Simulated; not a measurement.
# BNH (doublet): one geometry, many settings at scale of all distances = 1.104

Aim: run BNH (doublet) at one geometry under a spread of methods and options, and see what each costs and gives.

Program: an electronic-structure code, Gaussian basis. Level of theory: the settings change from run to run. These are calculated values, not measurements.

17 further runs of the same task are left out: 2 for a known fault of the program, 13 that didn't finish, 2 set aside as unsound or not needed. Runs told in other sessions of the task aren't counted.

### Step 1. The geometry

The geometry derives from a PBE0/def2-TZVP stationary point (not a proven minimum). All distances are scaled together.

3 atoms, charge 0, spin multiplicity 2.

Atoms are counted from 1 here; the program's logs count them from 0.

Bond lengths: B1–N2 1.441 Å, B1–H3 1.296 Å. Angles: N2–B1–H3 180.0°.

Coordinates:

```xyz
3

B     0.0000    0.0000    0.0485
N     0.0000    0.0000   -1.3930
H     0.0000    0.0000    1.3445
```

### Step 2. NEVPT2(1,3)/6-31G*

The input, in.yaml:

```yaml
crystal:
  periodic: [false, false, false]
  atoms:
    - {symbol: B, position_ang: [0.000000, 0.000000, 0.048491]}
    - {symbol: N, position_ang: [0.000000, 0.000000, -1.392959]}
    - {symbol: H, position_ang: [0.000000, 0.000000, 1.344468]}
basis:
  gaussian: {orbitals: "6-31G*"}
magnetization: {spin_polarized: false, initial_magnetization: 1}
correlation: {method: sc_nevpt2, electrons: outside_noble_gas, active_space: {window: {electrons: 1, orbitals: 3}, states: [{multiplicity: 2, weights: [1, 0.5]}], root: 1}}
```

Command:

```console
$ dft run in.yaml --threads 1 --pin off --events-out ev --progress --plain --max-ram 2393MiB
```

The program printed:

```text
Functional definition: HF
  name "HF"
  cite "Fock, Z. Phys. 61, 126 (1930) doi:10.1007/BF01340294"
  parent pbe
  exchange = exact_x
  correlation = 0
536 factors; integrals over basis functions are off by at most 1.3e-7 eV
mean field evaluation 1: about -2164.0890 eV, gradient 2.4e1 eV
mean field evaluation 2: about -2164.0901 eV, gradient 2.4e1 eV
mean field evaluation 4: about -2165.9154 eV, gradient 3.0e0 eV
mean field evaluation 8: about -2165.9932 eV, gradient 1.6e-1 eV
mean field evaluation 16: about -2165.9939 eV, gradient 1.1e-2 eV
mean field evaluation 32: about -2165.6275 eV, gradient 9.8e0 eV
mean field -2165.99385814 eV, -79.5988061234 hartree, gradient 2.0e-6 eV, S^2 0.750000; 4 other end points of the search recorded, 0 dependent functions left out
reference -2165.99385814 eV, -79.5988061234 hartree; 7, 6 occupied and 25, 26 virtual orbitals, 536 factors
state -2165.88706419 eV, -79.5948815180 hartree
state -2159.96630670 eV, -79.3772976935 hartree
state -2165.88706419 eV, -79.5948815180 hartree; corrected -2171.98280576 eV, -79.8188958888 hartree
state -2159.96630670 eV, -79.3772976935 hartree; corrected -2165.13135455 eV, -79.5671097009 hartree
WARN: 1 active orbitals are nearly empty or full. The corrections depend on them more than the energy does, and are more stable in an active space without them
Total energy: -2165.13135455 eV, -79.5671097009 hartree
```

Run time: 0.73 s. Hardware: 1 thread of Arm Neoverse V1, shared host.

From the report: 2 determinants; active occupations (of the averaged states) 0.67, 0.33, 0.00. The report marks this result as in doubt.

### Step 3. BCCD(T) on ROHF/aug-cc-pVDZ

The input, in.yaml:

```yaml
crystal:
  periodic: [false, false, false]
  atoms:
    - {symbol: B, position_ang: [0.000000, 0.000000, 0.048491]}
    - {symbol: N, position_ang: [0.000000, 0.000000, -1.392959]}
    - {symbol: H, position_ang: [0.000000, 0.000000, 1.344468]}
basis:
  gaussian: {orbitals: aug-cc-pVDZ}
magnetization: {spin_polarized: false, initial_magnetization: 1}
correlation: {method: bccd_t, electrons: outside_noble_gas}
```

Launched as before.

The program printed, cut to the lines that bear on the results:

```text
Functional definition: HF
  name "HF"
  cite "Fock, Z. Phys. 61, 126 (1930) doi:10.1007/BF01340294"
  parent pbe
[...]
543 factors; integrals over basis functions are off by at most 1.2e-3 eV
[...]
mean field -2166.38231406 eV, -79.6130816149 hartree, gradient 2.7e-6 eV, S^2 0.750000; 4 other end points of the search recorded, 0 dependent functions left out
[...]
determinant -2166.38231406 eV, -79.6130816149 hartree, with singles and doubles -2173.12053849 eV, -79.8607067954 hartree
determinant -2164.37140894 eV, -79.5391822148 hartree, with singles and doubles -2171.60612146 eV, -79.8050529960 hartree
2 core orbitals not correlated: weight in the atoms' cores, before any rotation towards them, 1.000 or more for the frozen orbitals, at most 0.000 for the correlated occupied ones
reference -2166.38231406 eV, -79.6130816149 hartree; 5, 4 occupied and 48, 49 virtual orbitals, 543 factors
second order -6.05891718 eV of doubles, -0.05541829 eV of singles
cycle   1  -6.68500967 eV  change   -1.3e-1 eV  update   2.7e-2
[...]
cycle  12  -6.69649397 eV  change    3.9e-6 eV  update   7.3e-6
perturbative correction -0.31953931 eV, -0.0117428532 hartree
Total energy: -2173.39834734 eV, -79.8709160824 hartree
```

Run time: 4.4 s. Hardware: 1 thread of Arm Neoverse V1, shared host.

From the report: correlation -7.0160 eV; largest double amplitude 0.08.

### Step 4. CCSDT on ROHF/6-31G

in.yaml: that of step 3 with these lines changed.

```diff
@@ -7,4 +7,5 @@
 basis:
-  gaussian: {orbitals: aug-cc-pVDZ}
+  gaussian: {orbitals: 6-31G}
 magnetization: {spin_polarized: false, initial_magnetization: 1}
-correlation: {method: bccd_t, electrons: outside_noble_gas}
+correlation: {method: ccsdt, electrons: outside_noble_gas}
+scf: {lower_state_search: full}
```

The command is unchanged.

The program printed, cut to the lines that bear on the results:

```text
Functional definition: HF
  name "HF"
  cite "Fock, Z. Phys. 61, 126 (1930) doi:10.1007/BF01340294"
  parent pbe
[...]
449 factors; integrals over basis functions are off by at most 9.6e-8 eV
[...]
mean field -2165.15560508 eV, -79.5680008916 hartree, gradient 1.9e-6 eV, S^2 0.750000; 10 other end points of the search recorded, 0 dependent functions left out
[...]
determinant -2165.15560508 eV, -79.5680008916 hartree, with singles and doubles -2169.74776482 eV, -79.7367596493 hartree
determinant -2163.35349698 eV, -79.5017746404 hartree, with singles and doubles -2168.54385135 eV, -79.6925166453 hartree
2 core orbitals not correlated: weight in the atoms' cores, before any rotation towards them, 1.000 or more for the frozen orbitals, at most 0.000 for the correlated occupied ones
reference -2165.15560508 eV, -79.5680008916 hartree; 5, 4 occupied and 13, 14 virtual orbitals, 449 factors
second order -4.12474308 eV of doubles, -0.01214155 eV of singles
cycle   1  -4.22947789 eV  change   -9.2e-2 eV  update   1.1e-1
[...]
cycle  19  -4.80673312 eV  change    4.2e-7 eV  update   7.7e-7
Total energy: -2169.96233821 eV, -79.7446450758 hartree
```

It took 2.3 s on 1 thread of Arm Neoverse V1, shared host.

From the report: correlation -4.8067 eV; T1 0.029; largest double amplitude 0.15.

### Step 5. BCCD(T) on ROHF/aug-cc-pVDZ

in.yaml: that of step 4 with these lines changed.

```diff
@@ -7,5 +7,5 @@
 basis:
-  gaussian: {orbitals: 6-31G}
+  gaussian: {orbitals: aug-cc-pVDZ}
 magnetization: {spin_polarized: false, initial_magnetization: 1}
-correlation: {method: ccsdt, electrons: outside_noble_gas}
-scf: {lower_state_search: full}
+correlation: {method: bccd_t, electrons: valence, diis_vectors: 12}
+accuracy: high
```

Same command.

The program printed, cut to the lines that bear on the results:

```text
Functional definition: HF
  name "HF"
  cite "Fock, Z. Phys. 61, 126 (1930) doi:10.1007/BF01340294"
  parent pbe
[...]
977 factors; integrals over basis functions are off by at most 2.9e-9 eV
[...]
mean field -2166.38232318 eV, -79.6130819502 hartree, gradient 1.8e-8 eV, S^2 0.750000; 4 other end points of the search recorded, 0 dependent functions left out
[...]
determinant -2166.38232318 eV, -79.6130819502 hartree, with singles and doubles -2173.12054778 eV, -79.8607071370 hartree
determinant -2164.37141906 eV, -79.5391825869 hartree, with singles and doubles -2171.60613054 eV, -79.8050533298 hartree
2 core orbitals not correlated: weight in the atoms' cores, before any rotation towards them, 1.000 or more for the frozen orbitals, at most 0.000 for the correlated occupied ones
reference -2166.38232318 eV, -79.6130819502 hartree; 5, 4 occupied and 48, 49 virtual orbitals, 977 factors
second order -6.05892291 eV of doubles, -0.05541821 eV of singles
cycle   1  -6.68500481 eV  change   -1.3e-1 eV  update   2.7e-2
[...]
cycle  26  -6.69648746 eV  change   2.8e-10 eV  update  6.0e-10
perturbative correction -0.31953736 eV, -0.0117427813 hartree
Total energy: -2173.39834800 eV, -79.8709161067 hartree
```

It took 7.5 s on 1 thread of Arm Neoverse V1, shared host; peak memory 0.32 GiB.

From the report: correlation -7.0160 eV; largest double amplitude 0.08.

### Step 6. BCCD(T) on ROHF/STO-3G

in.yaml: that of step 5 with these lines changed.

```diff
@@ -7,5 +7,6 @@
 basis:
-  gaussian: {orbitals: aug-cc-pVDZ}
+  gaussian: {orbitals: STO-3G}
 magnetization: {spin_polarized: false, initial_magnetization: 1}
-correlation: {method: bccd_t, electrons: valence, diis_vectors: 12}
-accuracy: high
+correlation: {method: bccd_t, electrons: valence}
+scf: {lower_state_search: off}
+output: {forces: true}
```

Launched as before.

The program printed, cut to the lines that bear on the results:

```text
Functional definition: HF
  name "HF"
  cite "Fock, Z. Phys. 61, 126 (1930) doi:10.1007/BF01340294"
  parent pbe
[...]
141 factors; integrals over basis functions are off by at most 6.8e-5 eV
[...]
mean field -2137.51291850 eV, -78.5521508966 hartree, gradient 1.8e-6 eV, S^2 0.750000; 0 other end points of the search recorded, 0 dependent functions left out
2 core orbitals not correlated: weight in the atoms' cores, before any rotation towards them, 1.000 or more for the frozen orbitals, at most 0.000 for the correlated occupied ones
reference -2137.51291850 eV, -78.5521508966 hartree; 5, 4 occupied and 4, 5 virtual orbitals, 141 factors
second order -3.02460518 eV of doubles, -0.01090416 eV of singles
cycle   1  -3.19502499 eV  change   -1.6e-1 eV  update   1.2e-1
[...]
cycle  18  -3.61755275 eV  change   -6.8e-7 eV  update   7.0e-7
perturbative correction -0.17082706 eV, -0.0062777786 hartree
[...]
Total energy: -2141.30129831 eV, -78.6913712866 hartree
Atom 0 at     0.000000     0.000000     0.048491 Å, force     0.000000     0.000000    -1.725875 eV/Å
Atom 1 at     0.000000     0.000000    -1.392959 Å, force     0.000000     0.000000     4.703533 eV/Å
Atom 2 at     0.000000     0.000000     1.344468 Å, force     0.000000     0.000000    -2.977658 eV/Å
Dipole moment:    -0.000000     0.000000     0.307957 e Å
Checks for a lower state left out: starts, cluster_reference, orbital_swaps, neighbouring_geometries, increment
```

It took 0.43 s on 1 thread of Arm Neoverse V1, shared host.

From the report: correlation -3.7884 eV; largest double amplitude 0.19.

### Step 7. CISD/6-31G

The input, in.yaml:

```yaml
crystal:
  periodic: [false, false, false]
  atoms:
    - {symbol: B, position_ang: [0.000000, 0.000000, 0.048491]}
    - {symbol: N, position_ang: [0.000000, 0.000000, -1.392959]}
    - {symbol: H, position_ang: [0.000000, 0.000000, 1.344468]}
basis:
  gaussian: {orbitals: 6-31G}
magnetization: {spin_polarized: false, initial_magnetization: 1}
correlation: {active_space: {ras: {orbitals: [4, 1, 13], electrons: 9, max_holes: 2, max_particles: 2}, fixed_orbitals: true}}
scf: {lower_state_search: full}
```

Launched as before.

The program printed:

```text
Functional definition: HF
  name "HF"
  cite "Fock, Z. Phys. 61, 126 (1930) doi:10.1007/BF01340294"
  parent pbe
  exchange = exact_x
  correlation = 0
290 factors; integrals over basis functions are off by at most 2.5e-4 eV
mean field evaluation 1: about -2163.2652 eV, gradient 2.3e1 eV
mean field evaluation 2: about -2163.2673 eV, gradient 2.3e1 eV
mean field evaluation 4: about -2165.0727 eV, gradient 2.6e0 eV
mean field evaluation 8: about -2165.1551 eV, gradient 1.4e-1 eV
mean field evaluation 16: about -2165.1555 eV, gradient 1.6e-2 eV
mean field evaluation 32: about -2164.9221 eV, gradient 6.8e0 eV
mean field evaluation 64: about -2165.1548 eV, gradient 2.4e-1 eV
mean field evaluation 96: about -2165.1556 eV, gradient 3.2e-6 eV
mean field -2165.15555015 eV, -79.5679988727 hartree, gradient 1.9e-6 eV, S^2 0.750000; 10 other end points of the search recorded, 0 dependent functions left out
reference -2165.15555015 eV, -79.5679988727 hartree; 7, 6 occupied and 13, 14 virtual orbitals, 290 factors
state -2169.46840826 eV, -79.7264934852 hartree
Total energy: -2169.46840826 eV, -79.7264934852 hartree
```

Wall time 0.85 s (1 thread of Arm Neoverse V1, shared host).

From the report: 2,264 determinants.

### Step 8. CCSD on ROHF/6-31++G**

The input, in.yaml:

```yaml
crystal:
  periodic: [false, false, false]
  atoms:
    - {symbol: B, position_ang: [0.000000, 0.000000, 0.048491]}
    - {symbol: N, position_ang: [0.000000, 0.000000, -1.392959]}
    - {symbol: H, position_ang: [0.000000, 0.000000, 1.344468]}
basis:
  gaussian: {orbitals: "6-31++G**"}
magnetization: {spin_polarized: false, initial_magnetization: 1}
correlation: {method: ccsd, electrons: outside_noble_gas}
```

The command is unchanged.

The program printed, cut to the lines that bear on the results:

```text
Functional definition: HF
  name "HF"
  cite "Fock, Z. Phys. 61, 126 (1930) doi:10.1007/BF01340294"
  parent pbe
[...]
395 factors; integrals over basis functions are off by at most 1.1e-3 eV
[...]
mean field -2166.14970334 eV, -79.6045333287 hartree, gradient 4.7e-6 eV, S^2 0.750000; 4 other end points of the search recorded, 0 dependent functions left out
[...]
determinant -2166.14970334 eV, -79.6045333287 hartree, with singles and doubles -2172.72208702 eV, -79.8460639742 hartree
determinant -2164.18005238 eV, -79.5321499911 hartree, with singles and doubles -2171.20531554 eV, -79.7903236502 hartree
2 core orbitals not correlated: weight in the atoms' cores, before any rotation towards them, 1.000 or more for the frozen orbitals, at most 0.000 for the correlated occupied ones
reference -2166.14970334 eV, -79.6045333287 hartree; 5, 4 occupied and 37, 38 virtual orbitals, 395 factors
second order -5.94679726 eV of doubles, -0.05063036 eV of singles
cycle   1  -6.55196534 eV  change   -1.3e-1 eV  update   1.7e-2
[...]
cycle  11  -6.56580108 eV  change   -3.7e-6 eV  update   6.2e-6
WARN: the results are in doubt because among natural orbitals full CI differs from the method by -0.081 eV
Total energy: -2172.71550442 eV, -79.8458220681 hartree
In doubt: among natural orbitals full CI differs from the method by -0.081 eV
```

Run time: 2.3 s. Hardware: 1 thread of Arm Neoverse V1, shared host.

From the report: correlation -6.5658 eV; T1 0.030; largest double amplitude 0.07. The program marks this result as in doubt; its last lines say why.

### Step 9. MP2 on UHF/def2-SVPD

The input, in.yaml:

```yaml
crystal:
  periodic: [false, false, false]
  atoms:
    - {symbol: B, position_ang: [0.000000, 0.000000, 0.048491]}
    - {symbol: N, position_ang: [0.000000, 0.000000, -1.392959]}
    - {symbol: H, position_ang: [0.000000, 0.000000, 1.344468]}
basis:
  gaussian: {orbitals: def2-SVPD}
magnetization: {spin_polarized: true, initial_magnetization: 1}
correlation: {method: mp2, electrons: outside_noble_gas}
accuracy: high
scf: {lower_state_search: off}
output: {forces: true}
```

Same command.

The program printed, cut to the lines that bear on the results:

```text
Functional definition: HF
  name "HF"
  cite "Fock, Z. Phys. 61, 126 (1930) doi:10.1007/BF01340294"
  parent pbe
[...]
917 factors; integrals over basis functions are off by at most 3.4e-9 eV
[...]
mean field -2164.57827938 eV, -79.5467845635 hartree, gradient 2.3e-8 eV, S^2 1.049909; 0 other end points of the search recorded, 0 dependent functions left out
2 core orbitals not correlated: weight in the atoms' cores, before any rotation towards them, 1.000 or more for the frozen orbitals, at most 0.000 for the correlated occupied ones
reference -2164.57827938 eV, -79.5467845635 hartree; 5, 4 occupied and 41, 42 virtual orbitals, 917 factors
second order -5.42788014 eV of doubles, -0.00000000 eV of singles
[...]
Total energy: -2170.00615952 eV, -79.7462554795 hartree
Atom 0 at     0.000000     0.000000     0.048491 Å, force     0.000000    -0.000000    -7.085350 eV/Å
Atom 1 at     0.000000     0.000000    -1.392959 Å, force     0.000000     0.000000     9.491481 eV/Å
Atom 2 at     0.000000     0.000000     1.344468 Å, force    -0.000000    -0.000000    -2.406131 eV/Å
Dipole moment:    -0.000000    -0.000000     0.939559 e Å
Checks for a lower state left out: starts, cluster_reference, orbital_swaps, neighbouring_geometries, increment
```

It took 1.7 s on 1 thread of Arm Neoverse V1, shared host.

From the report: ⟨S²⟩ of the determinant 1.050 (pure doublet: 0.75).

### Step 10. NEVPT2(9,6)/6-31G

The input, in.yaml:

```yaml
crystal:
  periodic: [false, false, false]
  atoms:
    - {symbol: B, position_ang: [0.000000, 0.000000, 0.048491]}
    - {symbol: N, position_ang: [0.000000, 0.000000, -1.392959]}
    - {symbol: H, position_ang: [0.000000, 0.000000, 1.344468]}
basis:
  gaussian: {orbitals: 6-31G, fitting: {mean_field: def2-universal-jkfit}}
magnetization: {spin_polarized: false, initial_magnetization: 1}
correlation: {method: sc_nevpt2, electrons: all, active_space: {window: {electrons: 9, orbitals: 6}}}
```

Same command.

The program printed:

```text
Functional definition: HF
  name "HF"
  cite "Fock, Z. Phys. 61, 126 (1930) doi:10.1007/BF01340294"
  parent pbe
  exchange = exact_x
  correlation = 0
170 factors; integrals over basis functions are off by at most 5.8e-2 eV
mean field evaluation 1: about -2163.2677 eV, gradient 2.3e1 eV
mean field evaluation 2: about -2163.4682 eV, gradient 2.3e1 eV
mean field evaluation 4: about -2165.1275 eV, gradient 1.1e0 eV
mean field evaluation 8: about -2165.1552 eV, gradient 2.4e-6 eV
mean field evaluation 16: about -2163.3528 eV, gradient 9.2e-3 eV
mean field -2165.15522419 eV, -79.5679868940 hartree, gradient 2.4e-6 eV, S^2 0.750000; 4 other end points of the search recorded, 0 dependent functions left out
reference -2165.15522419 eV, -79.5679868940 hartree; 7, 6 occupied and 13, 14 virtual orbitals, 170 factors
state -2166.16727914 eV, -79.6051792276 hartree
state -2166.16727914 eV, -79.6051792276 hartree; corrected -2168.97721963 eV, -79.7084426360 hartree
Total energy: -2168.97721963 eV, -79.7084426360 hartree
```

It took 0.33 s on 1 thread of Arm Neoverse V1, shared host.

From the report: 17 determinants; active occupations 2.00, 2.00, 2.00, 1.88, 1.00, 0.12.

### Step 11. The runs in one table

Where basis and cores are those of an earlier FCI/6-31G run (-2169.9802 eV), and the records show the same count of frozen orbitals and kind of state, the miss against it is given; a blank cell means that this couldn't be shown. † marks a result that the program doubts.

| level | correlated | functions | energy (eV) | from FCI (meV) | time |
| --- | --- | --- | --- | --- | --- |
| NEVPT2(1,3)/6-31G* (excited root 1 of an average) † | outside noble gas | 32 | -2165.1314 |  | 0.73 s |
| BCCD(T) on ROHF/aug-cc-pVDZ | outside noble gas | 55 | -2173.3983 |  | 4.4 s |
| CCSDT on ROHF/6-31G | outside noble gas | 20 | -2169.9623 | 17.9 | 2.3 s |
| BCCD(T) on ROHF/aug-cc-pVDZ | valence | 55 | -2173.3983 |  | 7.5 s |
| BCCD(T) on ROHF/STO-3G | valence | 11 | -2141.3013 |  | 0.43 s |
| CISD/6-31G | outside noble gas | 20 | -2169.4684 | 511.8 | 0.85 s |
| CCSD on ROHF/6-31++G** † | outside noble gas | 44 | -2172.7155 |  | 2.3 s |
| MP2 on UHF/def2-SVPD | outside noble gas | 48 | -2170.0062 |  | 1.7 s |
| NEVPT2(9,6)/6-31G | all | 20 | -2168.9772 |  | 0.33 s |

### Step 12. Summary of results

| quantity | value |
| --- | --- |
| runs | 9 |
| quickest | NEVPT2(9,6)/6-31G, 0.33 s |
| slowest | BCCD(T) on ROHF/aug-cc-pVDZ, 7.5 s |

In words: Total energies in different bases, with other cores or another treatment of relativity can't be set against each other. BCCD(T) on ROHF/aug-cc-pVDZ took 23 times as long as NEVPT2(9,6)/6-31G; the jobs differ in more than the method. Among the correlated runs with a miss given, it spans +18 to +512 meV.
